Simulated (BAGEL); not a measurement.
**One shape, several levels: AlCl (aluminium monochloride)**

Aim: a comparison of 6 runs (HF/STO-3G, HF/3-21G, B3LYP/6-31G*, PBE0/def2-SVP, RI-MP2/6-311G**) of AlCl (aluminium monochloride). 

Program for the calculation: BAGEL 1.2.2.

7 further runs of the same task are left out: 2 that didn't finish, 5 set aside as unsound or not needed.

**What is known from experiment.**

For the free AlCl molecule, ultraviolet absorption in laser-ablated gas cooled by helium puts the A¹Π(v′=0) ← X¹Σ⁺(v=0) Q branch of Al³⁵Cl, a peak of overlapping lines, at 38237.4877 ± 0.0005 cm⁻¹ [1]. Laser-induced fluorescence in a cryogenic buffer-gas beam used the same Q transitions, at a nominal wavelength of 261.5 nm [2]. A Dunham fit to the absorption data, which cover only the 0–0 and 1–1 bands, gives a minimum-to-minimum energy Tₑ of 38253.22 ± 0.02 cm⁻¹ [1]. The Q-branch peak lies about 16 cm⁻¹ below this, chiefly because the zero-point energy is smaller in the A state.

For the A state, the fit gives harmonic frequencies ωₑ of 452.54 ± 0.05 cm⁻¹ (Al³⁵Cl) and 447.19 ± 0.05 cm⁻¹ (Al³⁷Cl) [1]; anharmonicity puts the fundamentals about 11 cm⁻¹ lower. The rotational constants Bₑ are 0.24535 ± 0.00002 and 0.23958 ± 0.00002 cm⁻¹, respectively [1]. The equilibrium bond length is reported as 2.1220 Å [1], but Bₑ implies a bond about 0.002 Å longer, so the third decimal is doubtful.

For the a³Π₁ state, two experimental Tₑ values quoted from earlier work are 24593.84 and 24855.46 cm⁻¹ [1]. Their difference is close to the zero-point energy of the triplet state, so the higher value may refer to its v=0 level, counted from the ground-state minimum, rather than to its own minimum. The same two experiments give a³Π₁–a³Π₀ splittings of 65.84 and 62.36 cm⁻¹, and a³Π₂–a³Π₁ splittings of 64.16 and 64.29 cm⁻¹ [1]; the spread is thus much larger for the lower interval.

Sources

[1] "Spectroscopy on the $A^1\Pi \leftarrow X^1\Sigma^+$ Transition of Buffer-Gas Cooled AlCl" (2021, arXiv:2105.01211)
[2] "Low Duty Cycle Pulsed UV Technique for Spectroscopy of Aluminum Monochloride" (2024, arXiv:2406.03483)

The runs below aren't set against these values.

## (1) The structure to begin with

The species is AlCl (2 atoms), meant as a singlet with charge 0. SMILES: `[Al][Cl]`. Geometry: the measured bond length.

Bond lengths: Al1–Cl2 2.130 Å.

## (2) The energy at HF/STO-3G (run 1)

Contents of calc.json:

```json
{ "bagel" : [

{
  "title" : "molecule",
  "basis" : "sto-3g",
  "df_basis" : "qzvpp-jkfit",
  "angstrom" : true,
  "geometry" : [
    { "atom" : "Al", "xyz" : [       0.000000,       0.000000,       0.000000 ] },
    { "atom" : "Cl", "xyz" : [       0.000000,       0.000000,       2.130113 ] }
  ]
},

{
  "title" : "hf",
  "df" : false
},

{
  "title" : "print",
  "file" : "orbitals.molden",
  "orbitals" : true
}

]}
```

The run is started by

```
$ BAGEL_NUM_THREADS=1 BAGEL calc.json > calc.out
```

Output:

```text
* using 1 threads per process

  ===============================================================
  ===============================================================

  *** Geometry ***

  { "atom" : "Al", "xyz" : [      0.000000,      0.000000,      0.000000 ] },
  { "atom" : "Cl", "xyz" : [      0.000000,      0.000000,      4.025330 ] },

  Number of auxiliary basis functions:      256

  Since a DF basis is specified, we compute 2- and 3-index integrals:
    o Being stored without compression. Storage requirement is 0.001 GB

  Number of basis functions:       18
  Number of electrons      :       30

    * METHOD: MOLECULE                             0.03

  *** RHF ***

  === Nuclear Repulsion ===
    54.9023284483

      * DIIS with orbital gradients will be used.

  === RHF iteration (sto-3g) ===
      0       -693.62710253          0.01656462           0.01
      1       -693.65614914          0.00225951           0.01
      2       -693.65660244          0.00020896           0.01
      3       -693.65660799          0.00002422           0.01
      4       -693.65660809          0.00000457           0.01
      5       -693.65660810          0.00000028           0.01
      6       -693.65660810          0.00000005           0.01
      7       -693.65660810          0.00000000           0.01
    * SCF iteration converged.

    * Permanent dipole moment:
           (    0.000000,    -0.000000,     1.691235) a.u.

    * METHOD: HF                                   0.09

    * METHOD: PRINT                                0.00

  ===============================================================
```

Run time: 0.48 s. Hardware: 1 thread of Intel Xeon Platinum 8559C (Emerald Rapids), shared host; peak memory 0.08 GiB.

## (3) The energy at HF/3-21G (run 2)

Contents of job.json:

```json
{ "bagel": [

{
  "title": "molecule",
  "basis": "3-21g",
  "df_basis": "qzvpp-jkfit",
  "geometry": [
    { "atom": "Al", "xyz": [  0.00000000,  0.00000000,  0.00000000 ] },
    { "atom": "Cl", "xyz": [  0.00000000,  0.00000000,  4.02533018 ] }
  ]
},
{
  "title": "hf",
  "df": false
},
{
  "title": "print",
  "file": "orbitals.molden",
  "orbitals": true
}

]}
```

The run is started by

```
$ BAGEL_NUM_THREADS=1 BAGEL job.json > job.out
```

Output:

```text
* using 1 threads per process

  ===============================================================
  ===============================================================

  *** Geometry ***

  { "atom" : "Al", "xyz" : [      0.000000,      0.000000,      0.000000 ] },
  { "atom" : "Cl", "xyz" : [      0.000000,      0.000000,      4.025330 ] },

  Number of auxiliary basis functions:      256

  Since a DF basis is specified, we compute 2- and 3-index integrals:
    o Being stored without compression. Storage requirement is 0.001 GB

  Number of basis functions:       26
  Number of electrons      :       30

    * METHOD: MOLECULE                             0.03

  *** RHF ***

  === Nuclear Repulsion ===
    54.9023285340

      * DIIS with orbital gradients will be used.

  === RHF iteration (3-21g) ===
      0       -697.79250072          0.03422458           0.01
      1       -697.94896771          0.00425076           0.01
      2       -697.95354818          0.00073972           0.01
      3       -697.95373117          0.00029277           0.01
      4       -697.95375332          0.00010096           0.01
      5       -697.95375583          0.00001068           0.01
      6       -697.95375587          0.00000141           0.01
      7       -697.95375587          0.00000019           0.01
      8       -697.95375587          0.00000002           0.01
      9       -697.95375587          0.00000000           0.01
    * SCF iteration converged.

    * Permanent dipole moment:
           (    0.000000,    -0.000000,     1.011905) a.u.

    * METHOD: HF                                   0.12

    * METHOD: PRINT                                0.00

  ===============================================================
```

Run time: 0.5 s. Hardware: 1 thread of Intel Xeon Platinum 8559C (Emerald Rapids), shared host; peak memory 0.08 GiB.

## (4) Energy and gradient at B3LYP/6-31G(d) (density fitting with qzvpp-jkfit, spherical functions) (run 3)

Contents of calc.json:

```json
{ "bagel" : [

{
  "title" : "molecule",
  "basis" : "6-31gs.json",
  "df_basis" : "qzvpp-jkfit",
  "angstrom" : true,
  "geometry" : [
    { "atom" : "Al", "xyz" : [       0.000000,       0.000000,       0.000000 ] },
    { "atom" : "Cl", "xyz" : [       0.000000,       0.000000,       2.130113 ] }
  ]
},

{
  "title" : "force",
  "method" : [
    { "title" : "ks", "xc_func" : "b3lyp" }
  ]
}

]}
```

The basis set 6-31G* is read from a file made from the Basis Set Exchange's data (not shown).

The run is started by

```
$ BAGEL_NUM_THREADS=1 BAGEL calc.json > calc.out
```

Output:

```text
* using 1 threads per process

  ===============================================================
  ===============================================================

  *** Geometry ***

  { "atom" : "Al", "xyz" : [      0.000000,      0.000000,      0.000000 ] },
  { "atom" : "Cl", "xyz" : [      0.000000,      0.000000,      4.025330 ] },

  Number of auxiliary basis functions:      256

  Since a DF basis is specified, we compute 2- and 3-index integrals:
    o Being stored without compression. Storage requirement is 0.003 GB

  Number of basis functions:       36
  Number of electrons      :       30

    * METHOD: MOLECULE                             0.04

  The gradients will be computed analytically.

  *** Kohn-Sham DFT ***

    * Removing 1867 points whose weight is below 1.00e-10
    * Grid points: 27945

  === Nuclear Repulsion ===
    54.9023284483

       - DIIS with orbital gradients will be used.

  === KS iteration (b3lyp / 6-31gs.json) ===
      0       -694.32410623          0.10610060           0.05
      1       -687.65258083          0.16486236           0.05
      2       -637.13329752          0.29153664           0.04
      3       -700.69993598          0.07260123           0.04
      4       -702.62363503          0.01380046           0.04
      5       -702.63852565          0.01509051           0.04
      6       -702.67871481          0.00348001           0.04
      7       -702.68201283          0.00054595           0.04
      8       -702.68205443          0.00003454           0.05
      9       -702.68205460          0.00000578           0.05
     10       -702.68205461          0.00000175           0.04
     11       -702.68205461          0.00000021           0.04
     12       -702.68205461          0.00000007           0.04
     13       -702.68205461          0.00000001           0.04
    * SCF iteration converged.

    * Permanent dipole moment:
           (    0.000000,     0.000000,     0.619334) a.u.

  * Nuclear energy gradient

    o Atom   0
        x          0.0000000000
        y         -0.0000000000
        z          0.0104554773
    o Atom   1
        x          0.0000000000
        y         -0.0000000000
        z         -0.0104514126
  * Gradient computed with                              0.57

    * METHOD: FORCE                                1.22

  ===============================================================
```

Wall time 1.6 s (1 thread of Intel Xeon Platinum 8559C (Emerald Rapids), shared host); peak memory 0.17 GiB.

Runs 4 to 5 aren't shown in full; the table further down has their settings and results.

## (5) Energy and gradient at RI-MP2/6-311G(d,p) (density fitting with qzvpp-jkfit, cc-pv5z-ri for correlation) (run 6)

Contents of calc.json:

```json
{ "bagel" : [

{
  "title" : "molecule",
  "basis" : "6-311gss.json",
  "df_basis" : "qzvpp-jkfit",
  "geometry" : [
    { "atom" : "Al", "xyz" : [     0.00000000,     0.00000000,     0.00000000 ] },
    { "atom" : "Cl", "xyz" : [     0.00000000,     0.00000000,     4.02533018 ] }
  ]
},

{
  "title" : "force",
  "method" : [
    {
      "title" : "mp2",
      "ncore" : 10,
      "aux_basis" : "cc-pv5z-ri"
    }
  ]
}

]}
```

The basis set 6-311G** is read from a file made from the Basis Set Exchange's data (not shown).

The run is started by

```
$ BAGEL_NUM_THREADS=1 BAGEL calc.json > calc.out
```

Output:

```text
* using 1 threads per process

  ===============================================================
  ===============================================================

  *** Geometry ***

  { "atom" : "Al", "xyz" : [      0.000000,      0.000000,      0.000000 ] },
  { "atom" : "Cl", "xyz" : [      0.000000,      0.000000,      4.025330 ] },

  Number of auxiliary basis functions:      256

  Since a DF basis is specified, we compute 2- and 3-index integrals:
    o Being stored without compression. Storage requirement is 0.006 GB

  Number of basis functions:       52
  Number of electrons      :       30

    * METHOD: MOLECULE                             0.06

  The gradients will be computed analytically.

  *** RHF ***

  === Nuclear Repulsion ===
    54.9023285340

      * DIIS with orbital gradients will be used.

  === RHF iteration (6-311gss.json) ===
      0       -701.43169897          0.01502783           0.01
      1       -701.47966616          0.00731172           0.01
      2       -701.48908197          0.00091409           0.01
      3       -701.48968271          0.00020033           0.01
      4       -701.48970739          0.00005545           0.01
      5       -701.48970893          0.00000910           0.01
      6       -701.48970895          0.00000165           0.01
      7       -701.48970896          0.00000037           0.01
      8       -701.48970896          0.00000005           0.01
      9       -701.48970896          0.00000001           0.01
    * SCF iteration converged.

    * Permanent dipole moment:
           (   -0.000000,    -0.000000,     0.740551) a.u.

  === DF-MP2 calculation ===

    * freezing 10 orbitals
  Number of auxiliary basis functions:      460

  Since a DF basis is specified, we compute 2- and 3-index integrals:
    o Being stored without compression. Storage requirement is 0.010 GB

  Number of basis functions:       52
  Number of electrons      :       30

      MP2 correlation energy:   -0.1795186174

    * Permanent dipole moment: MP2 unrelaxed
           (   -0.000000,    -0.000000,     0.725990) a.u.

  === Z-vector iteration ===

      0     0.00024192236094           0.00
      1     0.00007240105971           0.00
      2     0.00001575051380           0.00
      3     0.00000486071381           0.00
      4     0.00000156098000           0.00
      5     0.00000020798721           0.00
      6     0.00000003388242           0.00
      7     0.00000000752980           0.00

    * Permanent dipole moment: MP2 relaxed
           (   -0.000000,    -0.000000,     0.707591) a.u.

  * Nuclear energy gradient

    o Atom   0
        x          0.0000000000
        y          0.0000000000
        z          0.0016853890
    o Atom   1
        x         -0.0000000000
        y         -0.0000000000
        z         -0.0016853890

    * METHOD: FORCE                                0.94

  ===============================================================
```

Wall time 1.4 s (1 thread of Intel Xeon Platinum 8559C (Emerald Rapids), shared host); peak memory 0.097 GiB.

## (6) The series

| run | level | integral approximation | task | energy (Eh) | dipole moment (D) | wall time |
| --- | --- | --- | --- | --- | --- | --- |
| 1 | HF/STO-3G | none | energy | -693.656608 | 4.30 | 0.48 s |
| 2 | HF/3-21G | none | energy | -697.953756 | 2.57 | 0.5 s |
| 3 | B3LYP/6-31G* (density fitting with qzvpp-jkfit, spherical functions) | qzvpp-jkfit | gradient | -702.682055 | 1.57 | 1.6 s |
| 4 | PBE0/def2-SVP (density fitting with qzvpp-jkfit) | qzvpp-jkfit | gradient | -702.191738 | 1.16 | 1.4 s |
| 5 | B3LYP/6-31G* (density fitting with qzvpp-jkfit, Cartesian functions) | qzvpp-jkfit | energy | -702.686933 | 1.58 | 0.96 s |
| 6 | RI-MP2/6-311G** (density fitting with qzvpp-jkfit, cc-pv5z-ri for correlation) | qzvpp-jkfit | gradient | -701.669228 | 1.80 | 1.4 s |

## (7) What came out

| quantity | value |
| --- | --- |
| run 6: total energy | -701.66923 Eh |
| run 6: dipole moment (of the density that the program reports) | 1.80 D |
| run 6: correlation energy (10 core orbitals frozen) | -179.5 mEh |
| run 6: largest force on an atom | 0.087 eV/Å |

In words: The dipole moment (its size) runs from 1.16 D (PBE0/def2-SVP) to 4.30 D (HF/STO-3G). The two ends differ in method and basis. Over runs 1, 2, 5 the HOMO–LUMO gap runs from 5.04 eV (B3LYP/6-31G*) to 14.61 eV (HF/STO-3G). Totals of different functionals can't be ranked against each other. In run 1 the basis is minimal, so the values are rough. All runs together took 6.4 s, the longest 1.6 s.
